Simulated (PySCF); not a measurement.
B3LYP has the VWN-RPA correlation part, as in Gaussian. 

Level of theory: PySCF with B3LYP-D3(BJ)/def2-TZVP.

```python
import json, numpy as np
from pyscf import gto, dft
from fastk import lowrank_exchange
atoms = """
Si     0.000168     0.000179     0.341324
H     -0.586242     1.283788    -0.114144
H      1.404877    -0.134312    -0.114400
H     -0.818774    -1.149631    -0.112824
"""
def scf(charge, spin, dm0=None):
    mol = gto.M(atom=atoms, basis='def2-tzvp', ecp={}, charge=charge, spin=spin, verbose=4, max_memory=5040)
    mf = dft.KS(mol, xc='b3lyp').density_fit(auxbasis="def2-universal-jkfit")
    mf.disp = 'd3bj'
    mf.grids.level = 3
    mf.conv_tol = 1e-8
    mf.max_cycle = 60
    mf.kernel(dm0)
    if not mf.converged:
        mf = mf.newton().run(mf.mo_coeff, mf.mo_occ).undo_soscf()
    return mf
mf = scf(0, 1)
lowrank_exchange(mf)  # same exchange matrices as the stock routine, built faster for response steps
mo, _, stable, _ = mf.stability(return_status=True)
if not stable:
    mf.kernel(mf.make_rdm1(mo, mf.mo_occ))
e, occ = np.ravel(mf.mo_energy), np.ravel(mf.mo_occ)
ev = 27.211386245988
occupied, empty = np.sort(e[occ > 0]) * ev, np.sort(e[occ == 0]) * ev
print("highest occupied levels (eV):", np.round(occupied[-6:], 3))
print("lowest empty levels (eV):", np.round(empty[:6], 3))
res = dict(converged=bool(mf.converged), energy=mf.e_tot, dispersion=float(mf.get_dispersion()) if mf.do_disp() else 0.0, nlc=bool(mf.do_nlc()), nao=mf.mol.nao, cycles=mf.cycles,
           occupied=occupied[-8:].tolist(), empty=empty[:8].tolist(), dipole=mf.dip_moment().tolist(), s2=float(mf.spin_square()[0]),
           mulliken=mf.mulliken_pop(verbose=3)[1].tolist(), meta_lowdin=mf.mulliken_meta(verbose=3)[1].tolist())
res["spin_pop"] = mf.mulliken_spin_pop(verbose=3)[1].tolist()
json.dump(res, open("result.json", "w"))
```

Output (fastk is a local helper that only speeds up exchange builds; the second block of atomic charges is the meta-Löwdin one):

```
nuclear repulsion = 15.6372980932375
number of shells = 25
number of NR pGTOs = 87
number of NR cGTOs = 55
basis = def2-tzvp
ecp = {}

******** <class 'pyscf.df.df_jk.DFUKS'> ********
method = DFUKS
initial guess = minao
damping factor = 0
level_shift factor = 0
DIIS = <class 'pyscf.scf.diis.CDIIS'>
diis_start_cycle = 1
diis_space = 8
diis_damp = 0
SCF conv_tol = 1e-08
SCF conv_tol_grad = None
SCF max_cycles = 60
direct_scf = False
number electrons alpha = 9  beta = 8
XC library pyscf.dft.libxc version 7.1.2
    S. Lehtola, C. Steigemann, M. J. T. Oliveira, and M. A. L. Marques,  SoftwareX 7, 1–5 (2018)
XC functionals = b3lyp
    P. J. Stephens, F. J. Devlin, C. F. Chabalowski, and M. J. Frisch,  J. Phys. Chem. 98, 11623 (1994)
radial grids:
    Treutler-Ahlrichs [JCP 102, 346 (1995); DOI:10.1063/1.469408] (M4) radial grids

becke partition: Becke, JCP 88, 2547 (1988); DOI:10.1063/1.454033
grids dens level: 3
symmetrized grids: False
small_rho_cutoff = 0
tot grids = 48608
******** <class 'pyscf.df.df.DF'> ********
auxbasis = def2-universal-jkfit
Calc dispersion correction with DFTD3.
Parameters: xc=b3lyp, version=d3bj, atm=False
init E= -291.05476237488
  alpha nocc = 9  HOMO = -0.173749360166235  LUMO = 0.0142132701704836
  beta  nocc = 8  HOMO = -0.37215756964862  LUMO = -0.17374936016623

WARN: HOMO -0.173749360166235 >= LUMO -0.17374936016623

cycle= 1 E= -291.260123341937  delta_E= -0.205  |g|= 0.09  |ddm|= 0.956
  alpha nocc = 9  HOMO = -0.229802219897225  LUMO = 0.0389656121720715
  beta  nocc = 8  HOMO = -0.353093198162785  LUMO = -0.121361131142098
  HOMO = -0.229802219897  LUMO = -0.121361131142  gap/eV = 2.95083
cycle= 2 E= -291.264109488111  delta_E= -0.00399  |g|= 0.0471  |ddm|= 0.131
  alpha nocc = 9  HOMO = -0.221527973310266  LUMO = 0.0416400254169745
  beta  nocc = 8  HOMO = -0.35514642672347  LUMO = -0.109743042687692
  HOMO = -0.22152797331  LUMO = -0.109743042688  gap/eV = 3.04182
cycle= 3 E= -291.265058354692  delta_E= -0.000949  |g|= 0.00796  |ddm|= 0.0427
  alpha nocc = 9  HOMO = -0.225008659076837  LUMO = 0.0404427882894099
  beta  nocc = 8  HOMO = -0.357385100574372  LUMO = -0.109892474219652
  HOMO = -0.225008659077  LUMO = -0.10989247422  gap/eV = 3.13247
cycle= 4 E= -291.265109535531  delta_E= -5.12e-05  |g|= 0.0014  |ddm|= 0.0137
  alpha nocc = 9  HOMO = -0.224441697194198  LUMO = 0.0410357185741573
  beta  nocc = 8  HOMO = -0.356516841593692  LUMO = -0.108807658813134
  HOMO = -0.224441697194  LUMO = -0.108807658813  gap/eV = 3.14656
cycle= 5 E= -291.265111701244  delta_E= -2.17e-06  |g|= 0.000355  |ddm|= 0.0028
  alpha nocc = 9  HOMO = -0.224516906671674  LUMO = 0.0409984604439171
  beta  nocc = 8  HOMO = -0.356641604114043  LUMO = -0.108820707955719
  HOMO = -0.224516906672  LUMO = -0.108820707956  gap/eV = 3.14825
cycle= 6 E= -291.265111830836  delta_E= -1.3e-07  |g|= 0.000115  |ddm|= 0.0006
  alpha nocc = 9  HOMO = -0.224537290656293  LUMO = 0.0409930999488772
  beta  nocc = 8  HOMO = -0.356650290010386  LUMO = -0.108828085949915
  HOMO = -0.224537290656  LUMO = -0.10882808595  gap/eV = 3.14861
cycle= 7 E= -291.265111845452  delta_E= -1.46e-08  |g|= 2.52e-05  |ddm|= 0.000203
  alpha nocc = 9  HOMO = -0.224530200681089  LUMO = 0.0409972563407878
  beta  nocc = 8  HOMO = -0.356651475973789  LUMO = -0.108821203214307
  HOMO = -0.224530200681  LUMO = -0.108821203214  gap/eV = 3.14860
cycle= 8 E= -291.26511184651  delta_E= -1.06e-09  |g|= 6.64e-06  |ddm|= 5.74e-05
  alpha nocc = 9  HOMO = -0.224532753314314  LUMO = 0.0409968068482093
  beta  nocc = 8  HOMO = -0.356651744104517  LUMO = -0.108823539731809
  HOMO = -0.224532753314  LUMO = -0.108823539732  gap/eV = 3.14861
Extra cycle  E= -291.265111846556  delta_E= -4.6e-11  |g|= 4.05e-06  |ddm|= 1.61e-05
converged SCF energy = -291.265111846556  <S^2> = 0.75189876  2S+1 = 2.0018979
uhf_internal: lowest eigs of H = [0.36481714 0.36482078 0.39732181]
<class 'pyscf.df.df_jk.DFUKS'> wavefunction is stable in the internal stability analysis
highest occupied levels (eV): [-14.237  -9.876  -9.875  -9.705  -9.705  -6.11 ]
lowest empty levels (eV): [-2.961  0.804  0.804  0.987  1.116  1.116]
Calc dispersion correction with DFTD3.
Parameters: xc=b3lyp, version=d3bj, atm=False
Dipole moment(X, Y, Z, Debye):  0.00002,  0.00005,  0.08231
 ** Mulliken atomic charges   ( Nelec_alpha | Nelec_beta ) **
charge of  0Si =      0.08813  (     7.42891      6.48296 )
charge of  1H =     -0.02937  (     0.52370      0.50568 )
charge of  2H =     -0.02938  (     0.52370      0.50568 )
charge of  3H =     -0.02938  (     0.52370      0.50568 )
 ** Mulliken pop alpha/beta on meta-lowdin orthogonal AOs **
 ** Mulliken atomic charges   ( Nelec_alpha | Nelec_beta ) **
charge of  0Si =      0.22306  (     7.37876      6.39818 )
charge of  1H =     -0.07435  (     0.54041      0.53394 )
charge of  2H =     -0.07435  (     0.54041      0.53394 )
charge of  3H =     -0.07435  (     0.54041      0.53394 )
 ** Mulliken Spin Density (per atom)  **
spin density of  0 Si =      0.94595
spin density of  1 H =      0.01802
spin density of  2 H =      0.01802
spin density of  3 H =      0.01802
```

Cost: about 23 core-seconds (a rough figure).
